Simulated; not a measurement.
# PHS₂ (singlet): correlated methods under varied settings at a displaced geometry (v2), part 2 of 2

Gaussian basis; the settings change from run to run. Earlier steps stand in the parts before.

### Step 8. BCCD on UHF/cc-pVDZ

The input, in.yaml:

```yaml
crystal:
  periodic: [false, false, false]
  atoms:
    - {symbol: S, position_ang: [0.082631, -0.393369, 1.616590]}
    - {symbol: P, position_ang: [-0.082243, 0.808148, -0.092960]}
    - {symbol: S, position_ang: [-0.005623, -0.405514, -1.604669]}
    - {symbol: H, position_ang: [0.077486, 0.580207, 2.477427]}
basis:
  gaussian: {orbitals: cc-pVDZ}
magnetization: {spin_polarized: true, initial_magnetization: 0}
correlation: {method: bccd, electrons: outside_noble_gas}
output: {forces: true}
```

The run is started by

```sh
$ dft run in.yaml --threads 1 --pin off --events-out ev --progress --plain --max-ram 2393MiB
```

What it wrote:

```text
Functional definition: HF
  name "HF"
  cite "Fock, Z. Phys. 61, 126 (1930) doi:10.1007/BF01340294"
  parent pbe
  exchange = exact_x
  correlation = 0
626 factors; integrals over basis functions are off by at most 9.4e-4 eV
mean field evaluation 1: about -30921.2844 eV, gradient 1.4e1 eV
mean field evaluation 2: about -30921.3220 eV, gradient 1.4e1 eV
mean field evaluation 4: about -30922.9126 eV, gradient 1.6e0 eV
mean field evaluation 8: about -30922.9584 eV, gradient 1.9e-1 eV
mean field evaluation 16: about -30922.9753 eV, gradient 6.6e-1 eV
mean field evaluation 32: about -30922.9537 eV, gradient 4.9e-1 eV
mean field evaluation 64: about -30922.9841 eV, gradient 1.5e-1 eV
mean field evaluation 96: about -30921.4765 eV, gradient 2.0e0 eV
mean field evaluation 128: about -30919.5288 eV, gradient 1.4e-1 eV
mean field evaluation 160: about -30919.5275 eV, gradient 1.5e-1 eV
mean field evaluation 192: about -30921.8775 eV, gradient 6.6e-2 eV
mean field evaluation 224: about -30921.8000 eV, gradient 1.1e0 eV
mean field evaluation 256: about -30919.5286 eV, gradient 8.3e-2 eV
mean field -30922.98782104 eV, -1136.3988420693 hartree, gradient 1.8e-6 eV, S^2 0.238944; 8 other end points of the search recorded, 0 dependent functions left out
determinant -30922.98782104 eV, -1136.3988420693 hartree, with singles and doubles -30934.07819080 eV, -1136.8064056405 hartree
determinant -30921.87683435 eV, -1136.3580140613 hartree, with singles and doubles -30932.21901303 eV, -1136.7380821179 hartree
determinant -30919.52894727 eV, -1136.2717308027 hartree, with singles and doubles -30930.69948326 eV, -1136.6822404287 hartree
15 core orbitals not correlated: weight in the atoms' cores, before any rotation towards them, 1.000 or more for the frozen orbitals, at most 0.000 for the correlated occupied ones
reference -30922.98782104 eV, -1136.3988420693 hartree; 9, 9 occupied and 35, 35 virtual orbitals, 626 factors
second order -9.89180284 eV of doubles, -0.00000000 eV of singles
cycle   1  -11.06540422 eV  change    2.5e-2 eV  update   3.3e-2
cycle   2  -11.09739096 eV  change   -3.2e-2 eV  update   1.6e-2
cycle   3  -11.08686672 eV  change    1.1e-2 eV  update   1.3e-2
cycle   4  -11.08432069 eV  change    2.5e-3 eV  update   9.4e-3
cycle   5  -11.08663684 eV  change   -2.3e-3 eV  update   5.2e-3
cycle   6  -11.08363540 eV  change    3.0e-3 eV  update   1.9e-3
cycle   7  -11.08375032 eV  change   -1.1e-4 eV  update   7.5e-4
cycle   8  -11.08395022 eV  change   -2.0e-4 eV  update   3.9e-4
cycle   9  -11.08380793 eV  change    1.4e-4 eV  update   1.9e-4
cycle  10  -11.08372132 eV  change    8.7e-5 eV  update   7.5e-5
cycle  11  -11.08378338 eV  change   -6.2e-5 eV  update   3.7e-5
cycle  12  -11.08379610 eV  change   -1.3e-5 eV  update   1.9e-5
cycle  13  -11.08379914 eV  change   -3.0e-6 eV  update   8.0e-6
cycle  14  -11.08379789 eV  change    1.3e-6 eV  update   4.1e-6
cycle  15  -11.08379883 eV  change   -9.4e-7 eV  update   2.9e-6
cycle  16  -11.08379913 eV  change   -3.0e-7 eV  update   2.1e-6
cycle  17  -11.08379968 eV  change   -5.6e-7 eV  update   1.2e-6
cycle  18  -11.08379971 eV  change   -2.4e-8 eV  update   5.4e-7
cycle  19  -11.08379946 eV  change    2.5e-7 eV  update   2.9e-7
the calculation of the forces begins
Total energy: -30934.07162050 eV, -1136.8061641865 hartree
Atom 0 at     0.082631    -0.393369     1.616590 Å, force     0.095984    -1.773080    -0.540604 eV/Å
Atom 1 at    -0.082243     0.808148    -0.092960 Å, force    -0.032545     0.537368    -0.337666 eV/Å
Atom 2 at    -0.005623    -0.405514    -1.604669 Å, force    -0.015962    -0.118210    -0.180868 eV/Å
Atom 3 at     0.077486     0.580207     2.477427 Å, force    -0.047477     1.353922     1.059138 eV/Å
Dipole moment:    -0.007417     0.279476     0.370403 e Å
```

Wall time 18 s (1 thread of Arm Neoverse V2, shared host); peak memory 0.27 GiB.

From the report: ⟨S²⟩ of the determinant 0.239 (pure singlet: 0.00); correlation -11.0838 eV; largest double amplitude 0.09.

### Step 9. BCCD on UHF/cc-pVDZ

in.yaml, as its differences from that of step 8:

```diff
@@ -10,3 +10,3 @@
 magnetization: {spin_polarized: true, initial_magnetization: 0}
-correlation: {method: bccd, electrons: outside_noble_gas}
-output: {forces: true}
+correlation: {method: bccd, electrons: valence}
+scf: {lower_state_search: full}
```

Launched as before.

What it wrote:

```text
Functional definition: HF
  name "HF"
  cite "Fock, Z. Phys. 61, 126 (1930) doi:10.1007/BF01340294"
  parent pbe
  exchange = exact_x
  correlation = 0
626 factors; integrals over basis functions are off by at most 9.4e-4 eV
mean field evaluation 1: about -30921.2844 eV, gradient 1.4e1 eV
mean field evaluation 2: about -30921.3220 eV, gradient 1.4e1 eV
mean field evaluation 4: about -30922.9126 eV, gradient 1.6e0 eV
mean field evaluation 8: about -30922.9584 eV, gradient 1.9e-1 eV
mean field evaluation 16: about -30922.9753 eV, gradient 6.6e-1 eV
mean field evaluation 32: about -30922.9537 eV, gradient 4.9e-1 eV
mean field evaluation 64: about -30922.9841 eV, gradient 1.5e-1 eV
mean field evaluation 96: about -30921.4765 eV, gradient 2.0e0 eV
mean field evaluation 128: about -30919.5288 eV, gradient 1.4e-1 eV
mean field evaluation 160: about -30919.5275 eV, gradient 1.5e-1 eV
mean field evaluation 192: about -30921.8775 eV, gradient 6.6e-2 eV
mean field evaluation 224: about -30921.8000 eV, gradient 1.1e0 eV
mean field evaluation 256: about -30919.5286 eV, gradient 8.3e-2 eV
mean field -30922.98782104 eV, -1136.3988420693 hartree, gradient 1.8e-6 eV, S^2 0.238944; 8 other end points of the search recorded, 0 dependent functions left out
determinant -30922.98782104 eV, -1136.3988420693 hartree, with singles and doubles -30934.07819080 eV, -1136.8064056405 hartree
determinant -30921.87683435 eV, -1136.3580140613 hartree, with singles and doubles -30932.21901303 eV, -1136.7380821179 hartree
determinant -30919.52894727 eV, -1136.2717308027 hartree, with singles and doubles -30930.69948326 eV, -1136.6822404287 hartree
15 core orbitals not correlated: weight in the atoms' cores, before any rotation towards them, 1.000 or more for the frozen orbitals, at most 0.000 for the correlated occupied ones
reference -30922.98782104 eV, -1136.3988420693 hartree; 9, 9 occupied and 35, 35 virtual orbitals, 626 factors
second order -9.89180284 eV of doubles, -0.00000000 eV of singles
cycle   1  -11.06540422 eV  change    2.5e-2 eV  update   3.3e-2
cycle   2  -11.09739096 eV  change   -3.2e-2 eV  update   1.6e-2
cycle   3  -11.08686672 eV  change    1.1e-2 eV  update   1.3e-2
cycle   4  -11.08432069 eV  change    2.5e-3 eV  update   9.4e-3
cycle   5  -11.08663684 eV  change   -2.3e-3 eV  update   5.2e-3
cycle   6  -11.08363540 eV  change    3.0e-3 eV  update   1.9e-3
cycle   7  -11.08375032 eV  change   -1.1e-4 eV  update   7.5e-4
cycle   8  -11.08395022 eV  change   -2.0e-4 eV  update   3.9e-4
cycle   9  -11.08380793 eV  change    1.4e-4 eV  update   1.9e-4
cycle  10  -11.08372132 eV  change    8.7e-5 eV  update   7.5e-5
cycle  11  -11.08378338 eV  change   -6.2e-5 eV  update   3.7e-5
cycle  12  -11.08379610 eV  change   -1.3e-5 eV  update   1.9e-5
Total energy: -30934.07161714 eV, -1136.8061640629 hartree
```

Wall time 10 s (1 thread of Arm Neoverse V2, shared host).

From the report: ⟨S²⟩ of the determinant 0.239 (pure singlet: 0.00); correlation -11.0838 eV; largest double amplitude 0.09.

### Step 10. CCSD on RHF/def2-SVP

in.yaml, as its differences from that of step 9:

```diff
@@ -8,5 +8,6 @@
 basis:
-  gaussian: {orbitals: cc-pVDZ}
-magnetization: {spin_polarized: true, initial_magnetization: 0}
-correlation: {method: bccd, electrons: valence}
+  gaussian: {orbitals: def2-SVP}
+magnetization: {spin_polarized: false}
+hamiltonian: {pseudopotentials: {relativity: scalar}}
+correlation: {method: ccsd, electrons: outside_noble_gas}
 scf: {lower_state_search: full}
```

Same command.

What it wrote:

```text
Functional definition: HF
  name "HF"
  cite "Fock, Z. Phys. 61, 126 (1930) doi:10.1007/BF01340294"
  parent pbe
  exchange = exact_x
  correlation = 0
534 factors; integrals over basis functions are off by at most 1.1e-3 eV
mean field evaluation 1: about -30983.6898 eV, gradient 2.1e1 eV
mean field evaluation 2: about -30983.6993 eV, gradient 2.1e1 eV
mean field evaluation 4: about -30985.3200 eV, gradient 2.2e0 eV
mean field evaluation 8: about -30985.3633 eV, gradient 2.5e-3 eV
mean field evaluation 16: about -30985.3517 eV, gradient 2.7e-1 eV
mean field -30985.36330116 eV, -1138.6910986842 hartree, gradient 7.6e-6 eV, S^2 0.000000; 0 other end points of the search recorded, 0 dependent functions left out; unrestricted orbitals would lower it
15 core orbitals not correlated: weight in the atoms' cores, before any rotation towards them, 1.000 or more for the frozen orbitals, at most 0.000 for the correlated occupied ones
reference -30985.36330116 eV, -1138.6910986842 hartree; 9, 9 occupied and 35, 35 virtual orbitals, 534 factors
second order -10.07309720 eV of doubles, -0.00000000 eV of singles
cycle   1  -10.59322158 eV  change   -5.2e-1 eV  update   1.0e-1
cycle   2  -10.93528812 eV  change   -3.4e-1 eV  update   3.4e-2
cycle   3  -11.03322113 eV  change   -9.8e-2 eV  update   2.0e-2
cycle   4  -11.02706433 eV  change    6.2e-3 eV  update   5.9e-3
cycle   5  -11.02642032 eV  change    6.4e-4 eV  update   2.5e-3
cycle   6  -11.02607717 eV  change    3.4e-4 eV  update   6.9e-4
cycle   7  -11.02587011 eV  change    2.1e-4 eV  update   2.3e-4
cycle   8  -11.02593878 eV  change   -6.9e-5 eV  update   7.5e-5
cycle   9  -11.02594423 eV  change   -5.5e-6 eV  update   2.7e-5
cycle  10  -11.02593344 eV  change    1.1e-5 eV  update   1.3e-5
Total energy: -30996.38923460 eV, -1139.0962942643 hartree
Relativity: scalar
```

It took 0.96 s on 1 thread of Arm Neoverse V2, shared host.

From the report: correlation -11.0259 eV; T1 0.019; largest double amplitude 0.10.

### Step 11. All runs side by side

| level | correlated | functions | energy (eV) | time |
| --- | --- | --- | --- | --- |
| BCCD(T) on RHF/6-31G | valence | 41 | -30922.9337 | 3.7 s |
| CCSDT(Q)/B on RHF/STO-3G | outside noble gas | 28 | -30584.1675 | 0.48 s |
| HF/cc-pVDZ |  | 59 | -30922.9878 | 2.6 s |
| CCSD on UHF/cc-pVDZ | valence | 59 | -30934.0877 | 3.9 s |
| CCSDT(Q)/B on UHF/STO-3G | outside noble gas | 28 | -30584.1700 | 2.4 s |
| BCCD(T)/6-31G* (on PBE orbitals) | outside noble gas | 59 | -30931.7433 | 17 s |
| BCCD on UHF/cc-pVDZ | outside noble gas | 59 | -30934.0716 | 18 s |
| BCCD on UHF/cc-pVDZ | valence | 59 | -30934.0716 | 10 s |
| CCSD on RHF/def2-SVP (relativity set) | outside noble gas | 59 | -30996.3892 | 0.96 s |

### Step 12. Summary of results

This closing draws on all 2 parts.

| quantity | value |
| --- | --- |
| runs | 9 |
| quickest | CCSDT(Q)/B on RHF/STO-3G, 0.48 s |
| slowest | BCCD on UHF/cc-pVDZ, 18 s |

In words: Total energies in different bases, with other cores or another treatment of relativity can't be set against each other. BCCD on UHF/cc-pVDZ took 37 times as long as CCSDT(Q)/B on RHF/STO-3G; the jobs differ in more than the method.
